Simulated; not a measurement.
Results of r²SCAN (PAW) for chalcopyrite AgInS2.

Settings: plane-wave cutoff 560 eV, 8×8×8 k mesh, Fermi–Dirac smearing 0.01 eV, no spin polarisation, scalar-relativistic PAW data made under PBE.

Cell (relaxed at this level):

```xyz
8
Lattice="-2.9482 2.9482 5.6689 2.9482 -2.9482 5.6689 2.9482 2.9482 -5.6689" Properties=species:S:1:pos:R:3 pbc="T T T"
In     2.9482     0.0000     2.8344
In     0.0000     0.0000     5.6689
Ag     0.0000     0.0000     0.0000
Ag     0.0000     2.9482     2.8344
S      1.4741     1.4048     4.2517
S      4.3530     1.4741     1.4172
S      1.4741     1.5434    -1.4172
S     -1.4048     1.4741     7.0861
```

Question: What does this level give for the band gap?

Answer: 
- band gap = 0.82 eV

Measured, for comparison: band gap 1.87 eV (temperature not stated, no zero-point or thermal correction, direct or pseudo-direct at Γ; as tabulated in Ghosh et al. (2024), arXiv:2401.16805).

Spin–orbit coupling is not included.

Static lattice: no zero-point or thermal effects.

Computing time: very roughly 4 core-minutes.

The program is a first-principles code.
